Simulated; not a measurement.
# B₂SiH (doublet): the correlation ladder, def2-QZVPP

How much of the correlation energy of B₂SiH (doublet) does each wave-function method recover here?

The runs use an electronic-structure code, Gaussian basis; def2-QZVPP, core rule «outside noble gas», up to 7 orbitals frozen.

Plan: UHF; ROHF; CCSD(T) on UHF.

### 1 The geometry

The geometry is a PBE0/def2-TZVP stationary point (not a proven minimum) of the parent state, kept for this charge and spin.

4 atoms, charge 0, spin multiplicity 2.

Atoms are counted from 1 here; the program's logs count them from 0.

Bond lengths: B1–B2 1.555 Å, B1–H4 1.178 Å, B2–Si3 1.975 Å. Angles: B2–B1–H4 180.0°, B1–B2–Si3 180.0°.

In the tables R marks a restricted open-shell determinant and U an unrestricted one; energies count from the table's Hartree-Fock row.

### 2 UHF

in.yaml

```yaml
crystal:
  periodic: [false, false, false]
  atoms:
    - {symbol: B, position_ang: [0.000000, 0.000000, -0.976964]}
    - {symbol: B, position_ang: [0.000000, 0.000000, 0.578505]}
    - {symbol: Si, position_ang: [0.000000, 0.000000, 2.553858]}
    - {symbol: H, position_ang: [0.000000, 0.000000, -2.155400]}
basis:
  gaussian: {orbitals: "def2-QZVPP.json"}
magnetization: {spin_polarized: true, initial_magnetization: 1}
hamiltonian: {xc: hf}
output: {orbitals: {seedname: orbitals}}
```

Launch:

```sh
$ dft run in.yaml --threads 1 --pin off --events-out ev --progress --plain --max-ram 2393MiB
```

The log of the run:

```text
Functional definition: HF
  name "HF"
  cite "Fock, Z. Phys. 61, 126 (1930) doi:10.1007/BF01340294"
  parent pbe
  exchange = exact_x
  correlation = 0
979 factors; their error is unknown
mean field evaluation 1: about -9215.0192 eV, gradient 1.5e1 eV
mean field evaluation 2: about -9216.4119 eV, gradient 8.8e0 eV
mean field evaluation 4: about -9217.1467 eV, gradient 8.7e-1 eV
mean field evaluation 8: about -9217.1626 eV, gradient 1.9e-1 eV
mean field evaluation 16: about -9215.0192 eV, gradient 1.5e1 eV
mean field evaluation 32: about -9217.8859 eV, gradient 1.2e-1 eV
mean field evaluation 64: about -9217.0752 eV, gradient 7.7e-1 eV
mean field evaluation 96: about -9217.8799 eV, gradient 2.0e-1 eV
mean field evaluation 128: about -9217.8337 eV, gradient 6.6e-1 eV
mean field evaluation 160: about -9217.2010 eV, gradient 6.1e-1 eV
mean field evaluation 192: about -9217.8830 eV, gradient 1.3e-2 eV
mean field evaluation 224: about -9213.1323 eV, gradient 9.3e0 eV
mean field evaluation 256: about -9216.0960 eV, gradient 1.1e0 eV
mean field evaluation 288: about -9217.1901 eV, gradient 1.0e-1 eV
mean field -9217.88772544 eV, -338.7511258011 hartree, gradient 1.8e-5 eV, S^2 1.655959; 10 other end points of the search recorded, 0 dependent functions left out
reference -9217.88772544 eV, -338.7511258011 hartree; 13, 12 occupied and 201, 202 virtual orbitals, 979 factors
Total energy: -9217.88772544 eV, -338.7511258011 hartree
```

Run time: 59 s. Hardware: 1 thread of Arm Neoverse V1, shared host; peak memory 0.5 GiB.

From the report: ⟨S²⟩ of the determinant 1.656 (pure doublet: 0.75). The determinant is far from a pure spin state, so its energy mixes those of several spin states (harmless only where they are near-degenerate, as at dissociation).

### 3 ROHF

Changes to in.yaml since step 2:

```diff
@@ -9,3 +9,3 @@
   gaussian: {orbitals: "def2-QZVPP.json"}
-magnetization: {spin_polarized: true, initial_magnetization: 1}
+magnetization: {spin_polarized: false, initial_magnetization: 1}
 hamiltonian: {xc: hf}
```

The command is unchanged.

The log of the run, shortened:

```text
Functional definition: HF
  name "HF"
  cite "Fock, Z. Phys. 61, 126 (1930) doi:10.1007/BF01340294"
  parent pbe
[...]
979 factors; their error is unknown
[...]
mean field -9217.14850489 eV, -338.7239599472 hartree, gradient 1.1e-5 eV, S^2 0.750000; 1 other end points of the search recorded, 0 dependent functions left out
reference -9217.14850489 eV, -338.7239599472 hartree; 13, 12 occupied and 201, 202 virtual orbitals, 979 factors
Total energy: -9217.14850489 eV, -338.7239599472 hartree
```

It took 26 s on 1 thread of Arm Neoverse V1, shared host; peak memory 0.48 GiB.

### 4 CCSD(T) on UHF

Changes to in.yaml since step 3:

```diff
@@ -9,4 +9,3 @@
   gaussian: {orbitals: "def2-QZVPP.json"}
-magnetization: {spin_polarized: false, initial_magnetization: 1}
-hamiltonian: {xc: hf}
-output: {orbitals: {seedname: orbitals}}
+magnetization: {spin_polarized: true, initial_magnetization: 1}
+correlation: {method: ccsd_t, electrons: outside_noble_gas}
```

Launch:

```sh
$ dft run in.yaml --threads 4 --pin off --events-out ev --progress --plain --max-ram 9574MiB
```

The log of the run, shortened:

```text
Functional definition: HF
  name "HF"
  cite "Fock, Z. Phys. 61, 126 (1930) doi:10.1007/BF01340294"
  parent pbe
[...]
1284 factors; integrals over basis functions are off by at most 1.2e-3 eV
[...]
mean field -9217.88792164 eV, -338.7511330114 hartree, gradient 3.0e-6 eV, S^2 1.655960; 32 other end points of the search recorded, 0 dependent functions left out
determinant -9217.88792164 eV, -338.7511330114 hartree, with singles and doubles -9225.80744131 eV, -339.0421699912 hartree
determinant -9217.72628053 eV, -338.7451928101 hartree, with singles and doubles -9225.78368247 eV, -339.0412968699 hartree
determinant -9217.26889560 eV, -338.7283842241 hartree, with singles and doubles -9224.86298830 eV, -339.0074619833 hartree
determinant -9217.17444664 eV, -338.7249132888 hartree, with singles and doubles -9225.85111695 eV, -339.0437750412 hartree
[...]
determinant -9217.72628053 eV, -338.7451928101 hartree, with singles and doubles -9225.59314847 eV, -339.0342948746 hartree
determinant -9217.17444664 eV, -338.7249132888 hartree, with singles and doubles -9225.59224628 eV, -339.0342617197 hartree
determinant -9217.17404647 eV, -338.7248985829 hartree, with singles and doubles -9225.59763656 eV, -339.0344598089 hartree
[...]
7 core orbitals not correlated: weight in the atoms' cores, before any rotation towards them, 1.000 or more for the frozen orbitals, at most 0.000 for the correlated occupied ones
reference -9217.17404647 eV, -338.7248985829 hartree; 6, 5 occupied and 201, 202 virtual orbitals, 1284 factors
second order -7.62100545 eV of doubles, -0.00000000 eV of singles
cycle   1  -8.42358173 eV  change    8.4e-6 eV  update   3.4e-5
cycle   2  -8.42357992 eV  change    1.8e-6 eV  update   6.4e-6
perturbative correction -0.65450016 eV, -0.0240524374 hartree
Total energy: -9226.25212656 eV, -339.0585118727 hartree
```

Run time: 8.3 min. Hardware: 4 threads of Arm Neoverse V1, shared host; peak memory 7.4 GiB.

From the report: ⟨S²⟩ of the determinant 0.761 (pure doublet: 0.75); correlation -9.0781 eV; T1 0.052; largest double amplitude 0.13.

### 5 The ladder

No level here is safe as a reference; UCCSD(T) serves as a yardstick only. 

| method | energy from the lowest ROHF (meV) | from UCCSD(T) (meV) | time |
| --- | --- | --- | --- |
| ROHF | 0.0 | +9103.6 |  |
| UMP2 | -7646.5 | +1457.1 |  |
| UCCSD | -8449.1 | +654.5 |  |
| UCCSD(T) | -9103.6 | 0 | 8.3 min |

Left out of the table: UHF (another determinant or state than the rows shown).

### 6 Outcome

```
                    quantity        value
UCCSD(T) from the ROHF energy   -9.1036 eV
          UMP2 from UCCSD(T)  +1457.1 meV
```

What this shows: Coupled cluster took another determinant than the lowest Hartree-Fock one. Warnings: spin contamination; coupled cluster took another determinant than the lowest.
